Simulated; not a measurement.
Antiferromagnetic bcc Cr was calculated with PBE0 (plane waves, PAW).

Numerical settings: plane-wave cutoff 460 eV, 10×10×10 k mesh, Fermi–Dirac smearing 0.05 eV, spin-polarised with opposed moments, scalar-relativistic PAW data made under PBE.

Energies at three volumes about the minimum:

```json
[
 {"V (Å³/atom)": "13.762", "E − E_lowest (meV/atom)": "2.88"},
 {"V (Å³/atom)": "14.166", "E − E_lowest (meV/atom)": "0.00"},
 {"V (Å³/atom)": "14.467", "E − E_lowest (meV/atom)": "2.62"}
]
```

Question: Fit a parabola by hand: where is the minimum, and what is the bulk modulus?

Answer: Slopes: (0.00 − 2.88)/(14.166 − 13.762) = -7.129 and (2.62 − 0.00)/(14.467 − 14.166) = 8.704 meV/Å³. Curvature E″ = 2 × (8.704 − (-7.129))/(14.467 − 13.762) = 44.916 meV/Å⁶. From the middle of the first interval, the slope vanishes at V0 = 13.9640 − (-7.129)/44.916 = 14.123 Å³/atom. B = V0 E″ = 14.123 × 44.916 meV/Å³ × 0.1602 GPa per meV/Å³ = 102 GPa. The full Birch–Murnaghan fit to all volumes gives V0 = 14.114 Å³/atom and B0 = 101 GPa.

Measured, for comparison: bulk modulus 194 GPa (corrected for temperature and zero-point phonon effects, our sources range from 174 to 205; as tabulated in Levämäki et al. (2014), arXiv:1402.3671); equilibrium volume per atom 11.91 Å³/atom (corrected for temperature and zero-point phonon effects; as tabulated in Levämäki et al. (2014), arXiv:1402.3671). Computed (rounded) less measured: bulk modulus not scored (sources differ), equilibrium volume per atom +18.5 %.

Note: the cell is over a tenth larger than the published one: the PBE0 run ended in a state with large moments (about 3.2 μB per atom) and a gap of about 0.4 eV on the k mesh, whereas real chromium is a metal with much smaller moments, so the volume and bulk modulus belong to that state, and a lower one was not searched for here; the commensurate order stands in for chromium's spin-density wave, and the size of the moments varies much between levels; the collinear magnetic order is the start's and need not be the measured one.
